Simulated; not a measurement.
**CeO$_{2}$: computed property card**

CeO₂:
```cif
data_CeO2
_chemical_formula_sum 'Ce1 O2'
_space_group_name_H-M_alt 'P 1'
_space_group_IT_number 1
_cell_length_a 3.84479
_cell_length_b 3.84479
_cell_length_c 3.84479
_cell_angle_alpha 60.000
_cell_angle_beta 60.000
_cell_angle_gamma 60.000
loop_
_space_group_symop_operation_xyz
  'x, y, z'
loop_
_atom_site_label
_atom_site_type_symbol
_atom_site_fract_x
_atom_site_fract_y
_atom_site_fract_z
_atom_site_occupancy
Ce1 Ce 0.00000 0.00000 0.00000 1
O1 O 0.75000 0.75000 0.75000 1
O2 O 0.25000 0.25000 0.25000 1
```

Space group Fm-3m (No. 225), fluorite; conventional cell a = 5.437 Å, b = 5.437 Å, c = 5.437 Å, α = 90.00°, β = 90.00°, γ = 90.00°.

Method: plane-wave PAW r²SCAN. The cell and atoms are relaxed at this level. Other levels are named where they apply.

Cell and energy:

```
Quantity                                                      Result
-----------------------------------------------------  -------------
Volume per atom                                             13.40 Å³
Density                                                   7.11 g/cm³
Formation energy from the elements (no fitted shifts)  -3.69 eV/atom
```

Electronic structure:

```
Quantity                                                                           Result
------------------------------------------------  ---------------------------------------
Band gap                                                               2.20 eV (indirect)
Valence-band maximum                              on the K–Γ line, 29 % of the way from K
Conduction-band minimum                                       at L (4 equivalent valleys)
Smallest direct gap on the standard path                                          2.30 eV
Electron effective mass                                 1.4, 11, 11 mₑ (principal values)
Electron effective mass with spin–orbit coupling        1.7, 11, 11 mₑ (principal values)
Hole effective mass                                   1.1, 1.4, 2.0 mₑ (principal values)
Hole effective mass with spin–orbit coupling          1.1, 1.4, 2.1 mₑ (principal values)
Gap with spin–orbit coupling                                                      2.12 eV
```

Magnetism:

```
Quantity                                           Value
--------------  ----------------------------------------
Magnetic order  non-magnetic (starting moments vanished)
```

Mechanics:

```
Property                                                                       Value
--------------------------------------------  --------------------------------------
Bulk modulus (Birch–Murnaghan fit)                                           191 GPa
Pressure derivative B′                                                           4.4
Elastic constants (relaxed ions, GPa)               C11 = 364, C12 = 106, C44 = 55.2
Mechanical stability                          stable (all eigenvalues of C positive)
Hill bulk and shear moduli                                          192 and 78.2 GPa
Young's modulus                                                              207 GPa
Poisson's ratio                                                                 0.32
Debye temperature from the elastic constants                                   466 K
```

Dielectric response:

```
Property                                                                Value
--------------------------------------------------------  -------------------
Electronic dielectric constant ε∞ (DFPT)                                 6.94
Static dielectric constant ε0 (ions relaxed, cell fixed)                 28.5
Born charges (a third of the trace)                       Ce +5.73, O -2.86 e
```

Phonons:

```
Property                                                                  Result
--------------------------------------------------  ----------------------------
Highest zone-centre frequency (without LO–TO term)                     436 cm^-1
Zone-centre stability                                     no imaginary mode at Γ
Dynamical stability on the path                     stable (no imaginary branch)
Zero-point energy                                                  55.3 meV/atom
Vibrational entropy at 300 K                             21.8 J/(K·mol of atoms)
```

Charges:

```
Property                    Result
-------------  -------------------
Bader charges  Ce +2.40, O -1.20 e
```

Measured values beside these (the calculation is for a static lattice, so differences also hold thermal and zero-point effects unless the basis says static lattice):

| quantity | measured | r²SCAN | basis and source |
|---|---|---|---|
| a (Å) | 5.391 | 5.437 | 0 K or low temperature; 0 K; extrapolated to 0 K; as given in arXiv:2411.06536 |
| B₀ (GPa) | 220 | 191 | room temperature; as given in High Pressure Brillouin Spectroscopy and X-ray Diffraction of Cerium Dioxide, PMC8269805 |
| ε∞ | 5.31 | 6.94 | temperature not stated; as given in Toward a consistent prediction of defect chemistry in CeO2 (PMC9835833) |
| C11 (GPa) | 403 | 364 | temperature not stated; as given in Atomistic and experimental study on thermal conductivity of bulk and porous cerium dioxide (PMC6474893) |
| C12 (GPa) | 105 | 106 | temperature not stated; as given in Atomistic and experimental study on thermal conductivity of bulk and porous cerium dioxide (PMC6474893) |
| C44 (GPa) | 60.0 | 55.2 | temperature not stated; as given in Atomistic and experimental study on thermal conductivity of bulk and porous cerium dioxide (PMC6474893) |
| ΔH_f (eV/atom) | -3.76 | -3.69 | room temperature; 298 K; as given in CRC Handbook of Chemistry and Physics, Standard Thermodynamic Properties of Chemical Substances |

The r²SCAN relaxation kept the symmetry of its start. The workflow began spin-polarised and lost its moments. The volume moved by -22 % from the start of the relaxation. The 4f shell is in the valence. No Hubbard U is applied. The references are the lowest solids computed at this level, not always the standard phases (solids in place of the gases). Spin–orbit coupling is left out wherever it is not named.

Potentials: the later of the program's two PAW sets.
